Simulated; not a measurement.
```yaml
crystal:
  lattice:
    - [0.00000, 2.69580, 2.69580]
    - [2.69580, 0.00000, 2.69580]
    - [2.69580, 2.69580, 0.00000]
  atoms:
    - { symbol: P, position: [0.25000, 0.25000, 0.25000] }
    - { symbol: Ga, position: [0.00000, 0.00000, 0.00000] }
```

Dynamical quadrupoles are not included in the interpolation of the phonons between the solved wave vectors.

Question: Estimate the lattice thermal conductivity at 300 K from the linearised phonon Boltzmann equation (three-phonon plus isotope scattering), DFT at the LDA level (third-order constants from a 54-atom supercell out to 4.9 Å, harmonic mesh 6×6×6, k mesh 6×6×6, scattering mesh 17×17×17).

Answer: κ = 140 W/(m K). The result is for a perfect infinite crystal and omits four-phonon processes.

Computed at 300 K against measurement: lattice thermal conductivity 142 computed, 100 measured W/(m K) (+42 %; Cormac Toher, Corey Oses, Jose J. Plata et al., Physical Review Materials (2017), arXiv:1611.05714).
